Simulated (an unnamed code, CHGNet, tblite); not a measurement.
## Zinc-blende BP, elastic constant C12

Reference value: 100 GPa (measured, temperature not stated, no zero-point or thermal correction, our sources range from 83.0 to 100; as tabulated in Råsander and Moram (2015), arXiv:1505.02379).

**Question.** What do GFN2-xTB, CHGNet-r²SCAN, LDA, PBE, PBEsol, revPBE, PBE-D3(BJ), r²SCAN, PBE0 give, and how far is each from the reference?

**Answer.** 
```csv
level (code),value (GPa),cell (Å³/atom),difference (%)
GFN2-xTB (tblite),93.1,11.90,-6.9
CHGNet-r²SCAN,163,11.64,+63
LDA (unnamed code),84.4,11.32,-15.6
PBE (unnamed code),73.3,11.76,-27
PBEsol (unnamed code),81.0,11.54,-19.0
revPBE (unnamed code),69.3,11.92,-31
PBE-D3(BJ) (unnamed code),79.8,11.45,-20
r²SCAN (unnamed code),73.4,11.67,-27
PBE0 (unnamed code),78.9,11.57,-21
```

The levels aren't ranked against this reference (sources at odds).

The reference isn't brought to a static lattice, while the calculations are for one, so the differences are not the levels' errors alone.  GFN2-xTB: the method was fitted mainly to molecules. GFN2-xTB: the run uses a supercell at the zone centre in place of a k mesh. PBE-D3(BJ): the dispersion coefficients are held fixed in the derivatives. Each level is taken at its own relaxed cell. Cutoffs and k meshes differ between the levels. The unnamed code's density-functional and Hartree–Fock values are scalar-relativistic unless marked +SOC, with PAW data made under PBE.

Machine-learned potentials (CHGNet-r²SCAN) are trained on DFT data: a solid inside that data is no test of them.

Differences are worked out from the printed values.

The unnamed code is a quantum-chemistry and plane-wave program.
